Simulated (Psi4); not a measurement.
**CO (carbon monoxide) at B3LYP/6-31G(d) (Cartesian functions)**

What is the energy change on altering one bond length of CO (carbon monoxide) at B3LYP/6-31G* (Cartesian functions)? 

Program for the calculation: Psi4 1.11.

2 further runs of the same task are left out: 1 that didn't finish, 1 set aside as unsound or not needed.

**The experiment to reproduce.**

From NIST CCCBDB, for the gas: dipole moment 0.11 D.

The runs below are set against these values where they give the same quantity.

### Step 1. The structure to begin with

The species is CO (2 atoms), meant as a singlet with charge 0. SMILES: `[C-]#[O+]`. Geometry: relaxed at PBE0-D4/def2-TZVP.

Bond lengths: C1–O2 1.123 Å.

### Step 2. Energy and gradient at B3LYP/6-31G(d) (Cartesian functions)

The input, job.dat:

```
memory 1.6 GB

molecule m {
  C      0.90687957    -0.29309652     0.46714030
  O     -0.90687957     0.29309652    -0.46714030
  units au
  symmetry c1
}

set globals {
  basis                6-31G*
  reference            rks
  puream               false
  e_convergence        1e-09
  d_convergence        1e-08
  scf_type             pk
  dft_radial_points    99
  dft_spherical_points 590
}

gradient('b3lyp')
print_variables()
```

Run with:

```
psi4 -n 1 job.dat job.out
```

job.out:

```text
[...]
  Running in c1 symmetry.
[...]
  Nuclear repulsion =   22.611783245024760
[...]
  Multiplicity = 1
[...]
  Nalpha       = 7
  Nbeta        = 7
[...]
    Number of basis functions: 30
[...]
   @RKS iter   1:  -113.26053482074744   -4.16154e-01   1.21869e-02 ADIIS/DIIS
[...]
   @RKS iter   8:  -113.30895397302530   -5.94014e-12   7.16159e-09 DIIS
[...]
    Orbital Energies [Eh]
    ---------------------
    Doubly Occupied:
       1A    -19.257643     2A    -10.299719     3A     -1.166190
       4A     -0.570055     5A     -0.472401     6A     -0.472401
       7A     -0.369977
[...]
  @RKS Final Energy:  -113.30895397302530
   => Energetics <=
    Nuclear Repulsion Energy =             22.6117832450247604
    One-Electron Energy =                -198.5442771862589666
    Two-Electron Energy =                  73.8595177661284907
    DFT Exchange-Correlation Energy =     -11.2359777979195705
    Empirical Dispersion Energy =           0.0000000000000000
    VV10 Nonlocal Energy =                  0.0000000000000000
    Total Energy =                       -113.3089539730252966
[...]
 Multipole Moments:
 ------------------------------------------------------------------------------------
     Multipole            Electronic (a.u.)      Nuclear  (a.u.)        Total (a.u.)
 ------------------------------------------------------------------------------------
 L = 1.  Multiply by 2.5417464519 to convert [e a0] to [Debye]
 Dipole X            :         -0.0000000            0.0000000           -0.0000000
 Dipole Y            :         -0.0000000            0.0000000           -0.0000000
 Dipole Z            :         -0.0403170           -0.0023137           -0.0426307
 Magnitude           :                                                    0.0426307
[...]
  -Total Gradient:
     Atom            X                  Y                   Z
    ------   -----------------  -----------------  -----------------
       1       -0.000000000000     0.000000000000    -0.036788138542
       2       -0.000000000000    -0.000000000000     0.036788354401
[...]
```

Wall time 2.1 s (1 thread of Intel Xeon 6975P-C (Granite Rapids), shared host); peak memory 0.3 GiB.

### Step 3. The distorted shape at the same level

The input, run.py:

```python
import psi4

psi4.set_memory(1600000000)
psi4.set_num_threads(1)
psi4.core.set_output_file('output.dat', False)

geom = psi4.geometry("""
0 1
C      1.247744    -0.403261     0.642722
O     -0.479900     0.155100    -0.247200
units angstrom
symmetry c1
no_reorient
no_com
""")

psi4.set_options({
    'basis': '6-31G*',
    'puream': False,
    'e_convergence': 1e-09,
    'd_convergence': 1e-08,
    'scf_type': 'pk',
    'dft_radial_points': 99,
    'dft_spherical_points': 590,
})

energy_value, wavefunction = psi4.gradient("b3lyp", return_wfn=True)
psi4.oeprop(wavefunction, "MAYER_INDICES", "QUADRUPOLE", "DIPOLE", title="B3LYP")
print('gradient / Eh bohr^-1')
print(energy_value.np.round(6))
print(f'energy = {wavefunction.energy():.10f} Eh')
```

Run with:

```
python run.py
```

output.dat:

```text
[...]
  Running in c1 symmetry.
[...]
  Nuclear repulsion =   12.562073412143784
[...]
  Multiplicity = 1
[...]
  Nalpha       = 7
  Nbeta        = 7
[...]
    Number of basis functions: 30
[...]
   @RKS iter   1:  -112.22891447561770   -1.68216e-01   3.57829e-02 ADIIS/DIIS
[...]
   @RKS iter  14:  -112.94898668585618   -1.37845e-12   6.39100e-09 DIIS
[...]
    Orbital Energies [Eh]
    ---------------------
    Doubly Occupied:
       1A    -19.231102     2A    -10.444165     3A     -0.891867
       4A     -0.607792     5A     -0.340509     6A     -0.305032
       7A     -0.305032
[...]
  @RKS Final Energy:  -112.94898668585618
   => Energetics <=
    Nuclear Repulsion Energy =             12.5620734121437838
    One-Electron Energy =                -178.8988089567803286
    Two-Electron Energy =                  64.3141576888064890
    DFT Exchange-Correlation Energy =     -10.9264088300261246
    Empirical Dispersion Energy =           0.0000000000000000
    VV10 Nonlocal Energy =                  0.0000000000000000
    Total Energy =                       -112.9489866858561840
[...]
  -Total Gradient:
     Atom            X                  Y                   Z
    ------   -----------------  -----------------  -----------------
       1        0.146070784984    -0.047208932844     0.075242124601
       2       -0.146070438193     0.047208820764    -0.075241945967
[...]
 Multipole Moments:
 ------------------------------------------------------------------------------------
     Multipole            Electronic (a.u.)      Nuclear  (a.u.)        Total (a.u.)
 ------------------------------------------------------------------------------------
 L = 1.  Multiply by 2.5417464519 to convert [e a0] to [Debye]
 Dipole X            :         -6.1149765            6.8923301            0.7773536
 Dipole Y            :          1.9763103           -2.2275449           -0.2512346
 Dipole Z            :         -3.1498685            3.5502889            0.4004205
 Magnitude           :                                                    0.9097988
 L = 2.  Multiply by 1.3450342976 to convert [e a0^2] to [Debye ang]
 Quadrupole XX       :        -46.9756663           39.9374414           -7.0382249
 Quadrupole XY       :         12.5854787          -12.9074670           -0.3219882
[...]
```

On the terminal:

```text
gradient / Eh bohr^-1
[[ 0.146071 -0.047209  0.075242]
 [-0.14607   0.047209 -0.075242]]
energy = -112.9489866859 Eh
```

Wall time 2.5 s (1 thread of Intel Xeon 6975P-C (Granite Rapids), shared host); peak memory 0.3 GiB.

### Step 4. What came out

Level: B3LYP/6-31G* (Cartesian functions).

```
                                                         quantity          value
                                        first shape: total energy  -113.30895 Eh
                                       first shape: dipole moment         0.11 D
                                         first shape: HOMO energy      -10.07 eV
                                         first shape: LUMO energy       -0.43 eV
                                       first shape: HOMO–LUMO gap        9.63 eV
                            first shape: largest force on an atom     1.892 eV/Å
                                    distorted shape: total energy  -112.94899 Eh
                                   distorted shape: dipole moment         2.31 D
                                     distorted shape: HOMO energy       -8.30 eV
                                     distorted shape: LUMO energy       -5.18 eV
                                   distorted shape: HOMO–LUMO gap        3.12 eV
                        distorted shape: largest force on an atom     8.791 eV/Å
energy change with the C1–O2 bond stretched from 1.123 to 2.022 Å       9.795 eV
```

In words: With the C1–O2 bond stretched from 1.123 to 2.022 Å the energy rises by 9.80 eV (945 kJ/mol). The first shape isn't relaxed at this level, so the change isn't measured from a minimum. A restricted reference can't describe the breaking bond well at this length. The largest force (first shape) is 1.89 eV/Å: the shape isn't a stationary point for this species at this level. Experiment gives 0.11 D for the dipole moment (NIST CCCBDB), so the computed value is within 0.01 D.
